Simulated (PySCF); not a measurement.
**AlH5O (Al(H2O)H3) at 4 levels**

We compute a comparison of 4 runs (B2PLYP/STO-3G, PBE0/STO-3G, r2SCAN/STO-3G, NEVPT2(2,2)/STO-3G) of AlH5O (Al(H2O)H3). 

The results are computed with PySCF 2.14.0.

## 1. Starting point

The species is AlH5O (7 atoms), meant as a singlet with charge 0. SMILES: `[H][Al]([H])([H])<-[OH2]`. The shape comes from GFN2-xTB, which is rough for such elements, and wasn't checked as a minimum.

Bond lengths: Al1–O2 1.891 Å, O2–H3 0.965 Å, O2–H4 0.964 Å, Al1–H5 1.572 Å, Al1–H6 1.570 Å, Al1–H7 1.574 Å. Angles: Al1–O2–H3 124.8°, Al1–O2–H4 123.3°, O2–Al1–H5 95.5°, O2–Al1–H6 100.8°, O2–Al1–H7 95.1°, H3–O2–H4 111.4°, H5–Al1–H6 117.6°, H5–Al1–H7 120.1°, H6–Al1–H7 117.8°.

## 2. A single-point energy at B2PLYP/STO-3G (run 1)

File calc.py:

```python
from pyscf import gto, dft, mp

mol = gto.M(
    atom=[
    ('Al', (0.038170, -0.063310, -0.878000)),
    ('O', (-0.024940, 0.038110, 1.009060)),
    ('H', (-0.734700, -0.319470, 1.555830)),
    ('H', (0.587960, 0.568180, 1.531290)),
    ('H', (1.607200, -0.040110, -0.978390)),
    ('H', (-0.735740, 1.245780, -1.269530)),
    ('H', (-0.737950, -1.429180, -0.970260)),
],
    basis='sto-3g',
    spin=0,
    charge=0,
    verbose=3,
    max_memory=1860,
)

calc0 = dft.RKS(mol)
calc0.xc = '0.53*HF + 0.47*B88, 0.73*LYP'
calc0.conv_tol = 1e-10
calc0.grids.level = 5
calc0.kernel()
if not calc0.converged:
    calc0 = calc0.newton().run(calc0.mo_coeff, calc0.mo_occ)

pt = mp.MP2(calc0, frozen=6).run()
e_tot = calc0.e_tot + 0.27 * pt.e_corr
print('PT2 part  %.8f' % (0.27 * pt.e_corr))
print('Final energy', e_tot)
```

On the command line:

```bash
$ OMP_NUM_THREADS=1 python calc.py
```

What it wrote:

```text
converged SCF energy = -316.36916500844
E(RMP2) = -316.464556692002  E_corr = -0.0953916835616266
E(SCS-RMP2) = -316.477623140911  E_corr = -0.108458132471028
PT2 part  -0.02575575
Final energy -316.39492076300166
```

It took 2.5 s on 1 thread of Arm Neoverse V2, shared host; peak memory 0.2 GiB.

## 3. A single-point energy at PBE0/STO-3G (run 2)

File start.xyz:

```xyz
7

Al     0.038170    -0.063310    -0.878000
O     -0.024940     0.038110     1.009060
H     -0.734700    -0.319470     1.555830
H      0.587960     0.568180     1.531290
H      1.607200    -0.040110    -0.978390
H     -0.735740     1.245780    -1.269530
H     -0.737950    -1.429180    -0.970260
```

File job.py:

```python
# Al(H2O)H3
from pyscf import gto, dft

molecule = gto.M(
    atom='start.xyz',
    verbose=4,
    max_memory=1860,
    basis='sto-3g',
)

calc0 = dft.RKS(molecule, xc='pbe0')
calc0.grids.level = 5
calc0.conv_tol = 1e-10
calc0.kernel()
if not calc0.converged:
    calc0 = calc0.newton().run(calc0.mo_coeff, calc0.mo_occ)

etot = calc0.e_tot
print('Final energy', etot)
```

On the command line:

```bash
$ OMP_NUM_THREADS=1 python job.py
```

What it wrote:

```text
PySCF version 2.14.0

[INPUT] num. atoms = 7
[INPUT] num. electrons = 26
[INPUT] charge = 0
[INPUT] spin (= nelec alpha-beta = 2S) = 0
[INPUT] symmetry False subgroup None
[INPUT] Mole.unit = angstrom
[INPUT] Symbol           X                Y                Z      unit          X                Y                Z       unit  Magmom
[INPUT]  1 Al     0.038170000000  -0.063310000000  -0.878000000000 AA    0.072130846175  -0.119638560946  -1.659179537368 Bohr   0.0
[INPUT]  2 O     -0.024940000000   0.038110000000   1.009060000000 AA   -0.047129769547   0.072017462607   1.906847043254 Bohr   0.0
[INPUT]  3 H     -0.734700000000  -0.319470000000   1.555830000000 AA   -1.388381783718  -0.603710805015   2.940092596382 Bohr   0.0
[INPUT]  4 H      0.587960000000   0.568180000000   1.531290000000 AA    1.111083372199   1.073704589455   2.893718717285 Bohr   0.0
[INPUT]  5 H      1.607200000000  -0.040110000000  -0.978390000000 AA    3.037167827401  -0.075796914856  -1.848889143013 Bohr   0.0
[INPUT]  6 H     -0.735740000000   1.245780000000  -1.269530000000 AA   -1.390347098887   2.354183011461  -2.399064006919 Bohr   0.0
[INPUT]  7 H     -0.737950000000  -1.429180000000  -0.970260000000 AA   -1.394523393623  -2.700758782706  -1.833525669620 Bohr   0.0

nuclear repulsion = 63.2074899773965
number of shells = 13
number of NR pGTOs = 57
number of NR cGTOs = 19
basis = sto-3g
ecp = {}

******** <class 'pyscf.dft.rks.RKS'> ********
method = RKS
initial guess = minao
damping factor = 0
level_shift factor = 0
DIIS = <class 'pyscf.scf.diis.CDIIS'>
diis_start_cycle = 1
diis_space = 8
diis_damp = 0
SCF conv_tol = 1e-10
SCF conv_tol_grad = None
SCF max_cycles = 50
direct_scf = True
direct_scf_tol = 1e-13
XC library pyscf.dft.libxc version 7.0.0
    S. Lehtola, C. Steigemann, M. J.T. Oliveira, and M. A.L. Marques.,  SoftwareX 7, 1–5 (2018)
XC functionals = pbe0
radial grids:
    Treutler-Ahlrichs [JCP 102, 346 (1995); DOI:10.1063/1.469408] (M4) radial grids

becke partition: Becke, JCP 88, 2547 (1988); DOI:10.1063/1.454033
pruning grids: <function nwchem_prune>
grids dens level: 5
symmetrized grids: False
atomic radii adjust function: <function treutler_atomic_radii_adjust>
small_rho_cutoff = 0
Set gradient conv threshold to 1e-05
Initial guess from minao.
tot grids = 203728
init E= -316.247954176782
  HOMO = -0.319403683951551  LUMO = 0.128273506188796  gap/eV = 12.18192
cycle= 1 E= -316.398306770203  delta_E= -0.15  |g|= 0.401  |ddm|= 2.54
  HOMO = -0.133014818674296  LUMO = 0.257963219414528  gap/eV = 10.63905
cycle= 2 E= -316.429179373303  delta_E= -0.0309  |g|= 0.287  |ddm|= 0.852
  HOMO = -0.15097330361964  LUMO = 0.221808580121894  gap/eV = 10.14391
cycle= 3 E= -316.452766002368  delta_E= -0.0236  |g|= 0.0125  |ddm|= 0.343
  HOMO = -0.154775677998097  LUMO = 0.228923172835273  gap/eV = 10.44098
cycle= 4 E= -316.452812927311  delta_E= -4.69e-05  |g|= 0.00506  |ddm|= 0.0268
  HOMO = -0.155197408468335  LUMO = 0.22857332028448  gap/eV = 10.44293
cycle= 5 E= -316.452821866412  delta_E= -8.94e-06  |g|= 9e-05  |ddm|= 0.00795
  HOMO = -0.155157130995631  LUMO = 0.228534232670466  gap/eV = 10.44077
cycle= 6 E= -316.452821870596  delta_E= -4.18e-09  |g|= 1.57e-05  |ddm|= 0.000219
  HOMO = -0.155159693165165  LUMO = 0.22853424812195  gap/eV = 10.44084
cycle= 7 E= -316.452821870727  delta_E= -1.31e-10  |g|= 2.47e-06  |ddm|= 3.91e-05
  HOMO = -0.155158791097847  LUMO = 0.228534356344104  gap/eV = 10.44082
cycle= 8 E= -316.45282187073  delta_E= -3.01e-12  |g|= 1.71e-07  |ddm|= 6.36e-06
  HOMO = -0.155158823585747  LUMO = 0.228534378358812  gap/eV = 10.44082
Extra cycle  E= -316.45282187073  delta_E= 1.14e-13  |g|= 7.84e-08  |ddm|= 5.05e-07
converged SCF energy = -316.45282187073
Final energy -316.4528218707301
```

Run time: 2.6 s. Hardware: 1 thread of Arm Neoverse V2, shared host; peak memory 0.2 GiB.

Run 3 isn't shown in full; the table further down has it.

## 4. The energy at NEVPT2(2,2)/STO-3G (run 4)

start.xyz is that of step 3.

File input.py:

```python
import numpy
from pyscf import gto, scf, mp, mcscf, mrpt

molecule = gto.Mole()
molecule.atom = 'start.xyz'
molecule.spin = 0
molecule.verbose = 3
molecule.max_memory = 1860
molecule.basis = 'sto-3g'
molecule.build()

myscf = molecule.RHF()
myscf.conv_tol = 1e-10
myscf.kernel()
if not myscf.converged:
    myscf = myscf.newton().run(myscf.mo_coeff, myscf.mo_occ)

pt = mp.MP2(scf.addons.convert_to_uhf(myscf)).run()
noons, natorbs = mcscf.addons.make_natural_orbitals(pt)
print('natural occupations', numpy.round(noons[:40], 4))
cas = mcscf.CASSCF(myscf, 2, 2)
cas.fix_spin_(ss=0.0)
cas.natorb = True
cas.kernel(natorbs)
e_pt2 = mrpt.NEVPT(cas).kernel()
etot = cas.e_tot + e_pt2
print('E = %.10f Eh' % etot)
```

On the command line:

```bash
$ OMP_NUM_THREADS=1 python input.py
```

What it wrote:

```text
converged SCF energy = -315.738156633613
E(UMP2) = -315.82082147742  E_corr = -0.082664843806832
E(SCS-UMP2) = -315.830524464543  E_corr = -0.0923678309303287
natural occupations [2.     2.     1.9998 1.9995 1.9995 1.9993 1.9987 1.9964 1.9901 1.9882
 1.9882 1.9879 1.9863 0.0164 0.0134 0.0125 0.0093 0.0092 0.0053]
CASSCF energy = -315.753252528667
CASCI E = -315.753252528667  E(CI) = -1.28161029217125  S^2 = 0.0000000
Sr    (-1)',   E = -0.00000000000153
Si    (+1)',   E = -0.00000000001694
Sijrs (0)  ,   E = -0.06370554053488
Sijr  (+1) ,   E = -0.00484822192295
Srsi  (-1) ,   E = -0.00136584646389
Srs   (-2) ,   E = -0.00019401189446
Sij   (+2) ,   E = -0.00049168092834
Sir   (0)' ,   E = -0.00119210789858
Nevpt2 Energy = -0.071797409661579
E = -315.8250499383 Eh
```

It took 1.1 s on 1 thread of Arm Neoverse V2, shared host; peak memory 0.12 GiB.

## 5. Overview of the runs

| run | level | frozen core orbitals | integration grid | energy (Eh) | dipole moment (D) of the reference | HOMO energy (eV) | LUMO energy (eV) | wall time |
| --- | --- | --- | --- | --- | --- | --- | --- | --- |
| 1 | B2PLYP/STO-3G | 6 | 5 | -316.394921 | 5.04 | -5.59 | 8.23 | 2.5 s |
| 2 | PBE0/STO-3G | – | 5 | -316.452822 | 5.07 | -4.22 | 6.22 | 2.6 s |
| 3 | r2SCAN/STO-3G | – | 5 | -316.583893 | 5.10 | -3.18 | 5.15 | 3.9 s |
| 4 | NEVPT2(2,2)/STO-3G | – | – | -315.825050 | 4.97 | -7.76 | 11.80 | 1.1 s |

## 6. Results

| quantity | value |
| --- | --- |
| run 4: total energy | -315.82505 Eh |
| run 4: dipole moment (Hartree–Fock density) | 4.97 D |
| run 4: HOMO energy (Hartree–Fock orbitals) | -7.76 eV |
| run 4: LUMO energy (Hartree–Fock orbitals) | 11.80 eV |
| run 4: HOMO–LUMO gap (Hartree–Fock orbitals) | 19.56 eV |

Over runs 1, 2, 3 the dipole moment (its size) runs from 5.04 D (B2PLYP/STO-3G) to 5.10 D (r2SCAN/STO-3G). A double hybrid's value is that of its SCF part. Over runs 1, 2, 3 the HOMO–LUMO gap runs from 8.32 eV (r2SCAN/STO-3G) to 13.82 eV (B2PLYP/STO-3G). Totals of different functionals can't be ranked against each other. In runs 1, 2, 3, 4 the basis is minimal, so the values are rough. All runs together took 10 s, the longest 3.9 s.
